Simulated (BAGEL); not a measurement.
# C3H8 (propane) at HF/6-31G(d) (density fitting with qzvpp-jkfit, spherical functions)

What is the vertical ionisation energy of C3H8 (propane) at HF/6-31G* (density fitting with qzvpp-jkfit, spherical functions)? 

The calculation is run with BAGEL 1.2.2.

**Experimental background.**

NIST CCCBDB quotes, for the gas: dipole moment 0.08 D.

How close the calculation comes is told below.

**1. The molecule**

C3H8: 11 atoms, total charge 0, spin state singlet. As SMILES, `CCC`. The coordinates come from a PBE0-D4/def2-TZVP relaxation.

Bond lengths: C1–C2 1.519 Å, C2–C3 1.519 Å, C1–H4 1.094 Å, C1–H5 1.094 Å, C1–H6 1.093 Å, C2–H7 1.095 Å, C2–H8 1.095 Å, C3–H9 1.093 Å, C3–H10 1.094 Å, C3–H11 1.094 Å. Some angles: C1–C2–C3 112.7°, C1–C2–H7 109.5°, C1–C2–H8 109.5°, C3–C2–H7 109.5°, C3–C2–H8 109.5°, C2–C1–H4 111.1°, C2–C1–H5 111.1°, C2–C1–H6 111.7°, C2–C3–H9 111.7°, C2–C3–H10 111.0°.

**2. A single-point energy at HF/6-31G(d) (density fitting with qzvpp-jkfit, spherical functions)**

Input file calc.json:

```json
{ "bagel" : [

{
  "title" : "molecule",
  "basis" : "6-31gs.json",
  "df_basis" : "qzvpp-jkfit",
  "angstrom" : true,
  "geometry" : [
    { "atom" : "C", "xyz" : [   -0.832500,    0.724300,   -0.658500 ] },
    { "atom" : "C", "xyz" : [   -0.124000,    0.185100,    0.572600 ] },
    { "atom" : "C", "xyz" : [    0.924300,   -0.861400,    0.234500 ] },
    { "atom" : "H", "xyz" : [   -1.340400,   -0.077400,   -1.202300 ] },
    { "atom" : "H", "xyz" : [   -0.122300,    1.189000,   -1.348600 ] },
    { "atom" : "H", "xyz" : [   -1.581700,    1.475200,   -0.396800 ] },
    { "atom" : "H", "xyz" : [    0.347000,    1.012100,    1.114700 ] },
    { "atom" : "H", "xyz" : [   -0.861000,   -0.244700,    1.259400 ] },
    { "atom" : "H", "xyz" : [    1.423000,   -1.237800,    1.130800 ] },
    { "atom" : "H", "xyz" : [    1.692700,   -0.448800,   -0.425700 ] },
    { "atom" : "H", "xyz" : [    0.475000,   -1.715700,   -0.280200 ] }
  ]
},
{
  "title" : "hf"
},
{
  "title" : "print",
  "file" : "orbitals.molden",
  "orbitals" : true
}

]}
```

The basis set 6-31G* is read from a file made from the Basis Set Exchange's data (not shown).

Launch:

```sh
$ BAGEL_NUM_THREADS=1 BAGEL calc.json > calc.out
```

What it wrote:

```text
* using 1 threads per process

  ===============================================================
  ===============================================================

  *** Geometry ***

  { "atom" : "C", "xyz" : [     -1.573197,      1.368729,     -1.244385 ] },
  { "atom" : "C", "xyz" : [     -0.234326,      0.349788,      1.082057 ] },
  { "atom" : "C", "xyz" : [      1.746674,     -1.627810,      0.443141 ] },
  { "atom" : "H", "xyz" : [     -2.532989,     -0.146265,     -2.272018 ] },
  { "atom" : "H", "xyz" : [     -0.231114,      2.246884,     -2.548485 ] },
  { "atom" : "H", "xyz" : [     -2.988980,      2.787724,     -0.749843 ] },
  { "atom" : "H", "xyz" : [      0.655735,      1.912592,      2.106478 ] },
  { "atom" : "H", "xyz" : [     -1.627054,     -0.462416,      2.379921 ] },
  { "atom" : "H", "xyz" : [      2.689080,     -2.339103,      2.136902 ] },
  { "atom" : "H", "xyz" : [      3.198739,     -0.848109,     -0.804456 ] },
  { "atom" : "H", "xyz" : [      0.897620,     -3.242203,     -0.529501 ] },

  Number of auxiliary basis functions:      369

  Since a DF basis is specified, we compute 2- and 3-index integrals:
    o Being stored without compression. Storage requirement is 0.010 GB

  Number of basis functions:       58
  Number of electrons      :       26

    * METHOD: MOLECULE                             0.12

  *** RHF ***

  === Nuclear Repulsion ===
    82.7890005473

      * DIIS with orbital gradients will be used.

  === RHF iteration (6-31gs.json) ===
      0       -118.16760151          0.01893782           0.02
      1       -118.25037341          0.00647929           0.02
      2       -118.26155848          0.00201679           0.02
      3       -118.26258871          0.00015775           0.02
      4       -118.26259804          0.00005330           0.02
      5       -118.26259904          0.00000823           0.02
      6       -118.26259907          0.00000178           0.02
      7       -118.26259907          0.00000049           0.02
      8       -118.26259907          0.00000007           0.02
      9       -118.26259907          0.00000003           0.02
     10       -118.26259907          0.00000001           0.02
    * SCF iteration converged.

    * Permanent dipole moment:
           (    0.005216,    -0.007744,    -0.023896) a.u.

    * METHOD: HF                                   0.28

    * METHOD: PRINT                                0.01

  ===============================================================
```

It took 0.54 s on 1 thread of Arm Neoverse V1, shared host.

**3. The doublet cation at the same level**

Input file input.json:

```json
{ "bagel" : [

{
  "title" : "molecule",
  "basis" : "6-31gs.json",
  "df_basis" : "qzvpp-jkfit",
  "angstrom" : true,
  "geometry" : [
    { "atom" : "C", "xyz" : [      -0.832500,       0.724300,      -0.658500 ] },
    { "atom" : "C", "xyz" : [      -0.124000,       0.185100,       0.572600 ] },
    { "atom" : "C", "xyz" : [       0.924300,      -0.861400,       0.234500 ] },
    { "atom" : "H", "xyz" : [      -1.340400,      -0.077400,      -1.202300 ] },
    { "atom" : "H", "xyz" : [      -0.122300,       1.189000,      -1.348600 ] },
    { "atom" : "H", "xyz" : [      -1.581700,       1.475200,      -0.396800 ] },
    { "atom" : "H", "xyz" : [       0.347000,       1.012100,       1.114700 ] },
    { "atom" : "H", "xyz" : [      -0.861000,      -0.244700,       1.259400 ] },
    { "atom" : "H", "xyz" : [       1.423000,      -1.237800,       1.130800 ] },
    { "atom" : "H", "xyz" : [       1.692700,      -0.448800,      -0.425700 ] },
    { "atom" : "H", "xyz" : [       0.475000,      -1.715700,      -0.280200 ] }
  ]
},

{
  "title" : "uhf",
  "charge" : 1,
  "nopen" : 1
},

{
  "title" : "print",
  "file" : "orbitals.molden",
  "orbitals" : true
}

]}
```

The basis set 6-31G* is read from a file made from the Basis Set Exchange's data (not shown).

Launch:

```sh
$ BAGEL_NUM_THREADS=1 BAGEL input.json > input.out
```

What it wrote:

```text
* using 1 threads per process

  ===============================================================
  ===============================================================

  *** Geometry ***

  { "atom" : "C", "xyz" : [     -1.573197,      1.368729,     -1.244385 ] },
  { "atom" : "C", "xyz" : [     -0.234326,      0.349788,      1.082057 ] },
  { "atom" : "C", "xyz" : [      1.746674,     -1.627810,      0.443141 ] },
  { "atom" : "H", "xyz" : [     -2.532989,     -0.146265,     -2.272018 ] },
  { "atom" : "H", "xyz" : [     -0.231114,      2.246884,     -2.548485 ] },
  { "atom" : "H", "xyz" : [     -2.988980,      2.787724,     -0.749843 ] },
  { "atom" : "H", "xyz" : [      0.655735,      1.912592,      2.106478 ] },
  { "atom" : "H", "xyz" : [     -1.627054,     -0.462416,      2.379921 ] },
  { "atom" : "H", "xyz" : [      2.689080,     -2.339103,      2.136902 ] },
  { "atom" : "H", "xyz" : [      3.198739,     -0.848109,     -0.804456 ] },
  { "atom" : "H", "xyz" : [      0.897620,     -3.242203,     -0.529501 ] },

  Number of auxiliary basis functions:      369

  Since a DF basis is specified, we compute 2- and 3-index integrals:
    o Being stored without compression. Storage requirement is 0.010 GB

  Number of basis functions:       58
  Number of electrons      :       26

    * METHOD: MOLECULE                             0.12

  *** Open-shell HF ***

  === Nuclear Repulsion ===
    82.7890005473

      * DIIS with orbital gradients will be used.

  === UHF iteration (6-31gs.json) ===
      0       -117.75256961          0.03027822           0.04
      1       -117.82183013          0.00839470           0.04
      2       -117.82861374          0.00367154           0.04
      3       -117.83014852          0.00165605           0.04
      4       -117.83110447          0.00113355           0.04
      5       -117.83183482          0.00062228           0.04
      6       -117.83211008          0.00009956           0.04
      7       -117.83212129          0.00003708           0.04
      8       -117.83212513          0.00001522           0.04
      9       -117.83212635          0.00000575           0.04
     10       -117.83212659          0.00000145           0.04
     11       -117.83212661          0.00000058           0.04
     12       -117.83212661          0.00000039           0.04
     13       -117.83212661          0.00000031           0.04
     14       -117.83212661          0.00000031           0.04
     15       -117.83212661          0.00000031           0.04
     16       -117.83212661          0.00000030           0.04
     17       -117.83212661          0.00000026           0.04
     18       -117.83212661          0.00000023           0.04
     19       -117.83212661          0.00000020           0.04
     20       -117.83212661          0.00000016           0.04
     21       -117.83212661          0.00000015           0.04
     22       -117.83212661          0.00000014           0.04
     23       -117.83212661          0.00000013           0.04
     24       -117.83212661          0.00000011           0.04
     25       -117.83212661          0.00000009           0.04
     26       -117.83212661          0.00000008           0.04
     27       -117.83212661          0.00000005           0.04
     28       -117.83212661          0.00000005           0.04
     29       -117.83212661          0.00000004           0.04
     30       -117.83212661          0.00000004           0.04
     31       -117.83212661          0.00000004           0.04
     32       -117.83212661          0.00000004           0.04
     33       -117.83212661          0.00000004           0.04
     34       -117.83212661          0.00000004           0.04
     35       -117.83212661          0.00000004           0.04
     36       -117.83212661          0.00000004           0.04
     37       -117.83212661          0.00000003           0.04
     38       -117.83212661          0.00000002           0.04
     39       -117.83212661          0.00000002           0.04
     40       -117.83212661          0.00000001           0.04
     41       -117.83212661          0.00000001           0.04
     42       -117.83212661          0.00000001           0.04
     43       -117.83212661          0.00000001           0.04
     44       -117.83212661          0.00000001           0.04
    * SCF iteration converged.

    * S^2 (UHF) is 0.7645

    * Permanent dipole moment:
           (    0.115611,    -0.172707,    -0.534563) a.u.

    * METHOD: UHF                                  1.89

    * METHOD: PRINT                                0.01

  ===============================================================
```

Wall time 2.1 s (1 thread of Arm Neoverse V1, shared host).

**4. Outcome**

At HF/6-31G* (density fitting with qzvpp-jkfit, spherical functions):

```
                                          quantity          value
                        singlet C3H8: total energy  -118.26260 Eh
                       singlet C3H8: dipole moment         0.07 D
                         singlet C3H8: HOMO energy      -12.67 eV
                         singlet C3H8: LUMO energy        6.34 eV
                       singlet C3H8: HOMO–LUMO gap       19.01 eV
                      doublet cation: total energy  -117.83213 Eh
                              doublet cation: ⟨S²⟩          0.764
vertical ionisation energy (to the doublet cation)      11.714 eV
```

The vertical ionisation energy comes to 11.71 eV (270 kcal/mol). −ε(HOMO) before ionisation, 12.67 eV, is 0.95 eV above this ionisation energy. At HF/6-31G*: Experiment gives 0.08 D for the dipole moment (NIST CCCBDB), so the computed value is 0.01 D (18 %) too low.
